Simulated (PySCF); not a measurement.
Calculation: PBE-D3(BJ)/def2-TZVP // PBE-D3(BJ)/def2-SVP run with PySCF.

```python
import json, numpy as np
from pyscf import gto, dft
from fastk import lowrank_exchange
atoms = """
O      0.494830    -0.000003    -0.000002
H     -0.494830     0.000003     0.000002
"""
def scf(charge, spin, dm0=None):
    mol = gto.M(atom=atoms, basis='def2-tzvp', ecp={}, charge=charge, spin=spin, verbose=4, max_memory=3780)
    mf = dft.KS(mol, xc='pbe').density_fit(auxbasis="def2-universal-jkfit")
    mf.disp = 'd3bj'
    mf.grids.level = 3
    mf.conv_tol = 1e-8
    mf.max_cycle = 60
    mf.kernel(dm0)
    if not mf.converged:
        mf = mf.newton().run(mf.mo_coeff, mf.mo_occ).undo_soscf()
    return mf
mf = scf(0, 1)
lowrank_exchange(mf)  # same exchange matrices as the stock routine, built faster for response steps
mo, _, stable, _ = mf.stability(return_status=True)
if not stable:
    mf.kernel(mf.make_rdm1(mo, mf.mo_occ))
e, occ = np.ravel(mf.mo_energy), np.ravel(mf.mo_occ)
ev = 27.211386245988
occupied, empty = np.sort(e[occ > 0]) * ev, np.sort(e[occ == 0]) * ev
print("highest occupied levels (eV):", np.round(occupied[-6:], 3))
print("lowest empty levels (eV):", np.round(empty[:6], 3))
res = dict(converged=bool(mf.converged), energy=mf.e_tot, dispersion=float(mf.get_dispersion()) if mf.do_disp() else 0.0, nlc=bool(mf.do_nlc()), nao=mf.mol.nao, cycles=mf.cycles,
           occupied=occupied[-8:].tolist(), empty=empty[:8].tolist(), dipole=mf.dip_moment().tolist(), s2=float(mf.spin_square()[0]),
           mulliken=mf.mulliken_pop(verbose=3)[1].tolist(), meta_lowdin=mf.mulliken_meta(verbose=3)[1].tolist())
res["spin_pop"] = mf.mulliken_spin_pop(verbose=3)[1].tolist()
json.dump(res, open("result.json", "w"))
```

Output (fastk is a local helper that only speeds up exchange builds; the second block of atomic charges is the meta-Löwdin one):

```
nuclear repulsion = 4.27764857349758
number of shells = 15
number of NR pGTOs = 54
number of NR cGTOs = 37
basis = def2-tzvp
ecp = {}

******** <class 'pyscf.df.df_jk.DFUKS'> ********
method = DFUKS
initial guess = minao
damping factor = 0
level_shift factor = 0
DIIS = <class 'pyscf.scf.diis.CDIIS'>
diis_start_cycle = 1
diis_space = 8
diis_damp = 0
SCF conv_tol = 1e-08
SCF conv_tol_grad = None
SCF max_cycles = 60
direct_scf = False
number electrons alpha = 5  beta = 4
XC library pyscf.dft.libxc version 7.1.2
    S. Lehtola, C. Steigemann, M. J. T. Oliveira, and M. A. L. Marques,  SoftwareX 7, 1–5 (2018)
XC functionals = pbe
    J. P. Perdew, K. Burke, and M. Ernzerhof,  Phys. Rev. Lett. 77, 3865 (1996)
    J. P. Perdew, K. Burke, and M. Ernzerhof,  Phys. Rev. Lett. 78, 1396 (1997)
    J. P. Perdew, K. Burke, and M. Ernzerhof,  Phys. Rev. Lett. 77, 3865 (1996)
    J. P. Perdew, K. Burke, and M. Ernzerhof,  Phys. Rev. Lett. 78, 1396 (1997)
radial grids:
    Treutler-Ahlrichs [JCP 102, 346 (1995); DOI:10.1063/1.469408] (M4) radial grids

becke partition: Becke, JCP 88, 2547 (1988); DOI:10.1063/1.454033
grids dens level: 3
symmetrized grids: False
small_rho_cutoff = 0
tot grids = 23896
Calc dispersion correction with DFTD3.
Parameters: xc=pbe, version=d3bj, atm=False
init E= -75.6148017588226
  alpha nocc = 5  HOMO = -0.362425567595849  LUMO = 0.00231203347902209

WARN: beta  nocc = 4  HOMO -0.362425567595859 >= LUMO -0.362425567595849

WARN: HOMO -0.362425567595849 >= LUMO -0.362425567595849

cycle= 1 E= -75.6514754547085  delta_E= -0.0367  |g|= 0.276  |ddm|= 0.641
  alpha nocc = 5  HOMO = -0.193568870153442  LUMO = 0.0222069829849545
  beta  nocc = 4  HOMO = -0.171635315146823  LUMO = -0.150063785403169
  HOMO = -0.171635315147  LUMO = -0.150063785403  gap/eV = 0.58699
cycle= 2 E= -75.6089724832138  delta_E= 0.0425  |g|= 0.439  |ddm|= 0.448
  alpha nocc = 5  HOMO = -0.290427046277195  LUMO = 0.00676853767868835
  beta  nocc = 4  HOMO = -0.267663544381376  LUMO = -0.23956123448382
  HOMO = -0.267663544381  LUMO = -0.239561234484  gap/eV = 0.76470
cycle= 3 E= -75.6818129928534  delta_E= -0.0728  |g|= 0.0205  |ddm|= 0.28
  alpha nocc = 5  HOMO = -0.284678691847212  LUMO = 0.00986868734803181
  beta  nocc = 4  HOMO = -0.262022333939354  LUMO = -0.22893166321704
  HOMO = -0.262022333939  LUMO = -0.228931663217  gap/eV = 0.90044
cycle= 4 E= -75.6819492970882  delta_E= -0.000136  |g|= 0.00603  |ddm|= 0.0126
  alpha nocc = 5  HOMO = -0.285493027575633  LUMO = 0.00860085636880825
  beta  nocc = 4  HOMO = -0.262688178344801  LUMO = -0.228922989889151
  HOMO = -0.262688178345  LUMO = -0.228922989889  gap/eV = 0.91880
cycle= 5 E= -75.6819642658407  delta_E= -1.5e-05  |g|= 0.000582  |ddm|= 0.00456
  alpha nocc = 5  HOMO = -0.285409744601438  LUMO = 0.00863169659569962
  beta  nocc = 4  HOMO = -0.262506310680844  LUMO = -0.228761701147524
  HOMO = -0.262506310681  LUMO = -0.228761701148  gap/eV = 0.91824
cycle= 6 E= -75.6819645016317  delta_E= -2.36e-07  |g|= 0.000105  |ddm|= 0.000551
  alpha nocc = 5  HOMO = -0.285432376883129  LUMO = 0.008619862510308
  beta  nocc = 4  HOMO = -0.262497820340145  LUMO = -0.228753626213272
  HOMO = -0.26249782034  LUMO = -0.228753626213  gap/eV = 0.91823
cycle= 7 E= -75.6819645145469  delta_E= -1.29e-08  |g|= 1.11e-05  |ddm|= 0.000175
  alpha nocc = 5  HOMO = -0.28543242432869  LUMO = 0.00861516862732259
  beta  nocc = 4  HOMO = -0.262497503614239  LUMO = -0.228753599928585
  HOMO = -0.262497503614  LUMO = -0.228753599929  gap/eV = 0.91822
cycle= 8 E= -75.681964514692  delta_E= -1.45e-10  |g|= 4.63e-06  |ddm|= 2.32e-05
  alpha nocc = 5  HOMO = -0.285432823611231  LUMO = 0.00861526851401351
  beta  nocc = 4  HOMO = -0.262498182119949  LUMO = -0.228754155876522
  HOMO = -0.26249818212  LUMO = -0.228754155877  gap/eV = 0.91822
Extra cycle  E= -75.6819645147375  delta_E= -4.55e-11  |g|= 4.76e-06  |ddm|= 1.65e-05
converged SCF energy = -75.6819645147375  <S^2> = 0.75206552  2S+1 = 2.0020645
uhf_internal: lowest eigs of H = [4.63589421e-05 2.92603386e-01 5.01310515e-01]
<class 'pyscf.df.df_jk.DFUKS'> wavefunction is stable in the internal stability analysis
highest occupied levels (eV): [-23.574 -11.47  -10.85   -9.781  -7.767  -7.143]
lowest empty levels (eV): [-6.225  0.025  0.234  8.879  9.129  9.731]
Calc dispersion correction with DFTD3.
Parameters: xc=pbe, version=d3bj, atm=False
Dipole moment(X, Y, Z, Debye): -1.73043,  0.00001,  0.00001
 ** Mulliken atomic charges   ( Nelec_alpha | Nelec_beta ) **
charge of  0O =     -0.31032  (     4.66654      3.64378 )
charge of  1H =      0.31032  (     0.33346      0.35622 )
 ** Mulliken pop alpha/beta on meta-lowdin orthogonal AOs **
 ** Mulliken atomic charges   ( Nelec_alpha | Nelec_beta ) **
charge of  0O =     -0.34307  (     4.68355      3.65952 )
charge of  1H =      0.34307  (     0.31645      0.34048 )
 ** Mulliken Spin Density (per atom)  **
spin density of  0 O =      1.02276
spin density of  1 H =     -0.02276
```

Cost: around 8 core-seconds (rough).
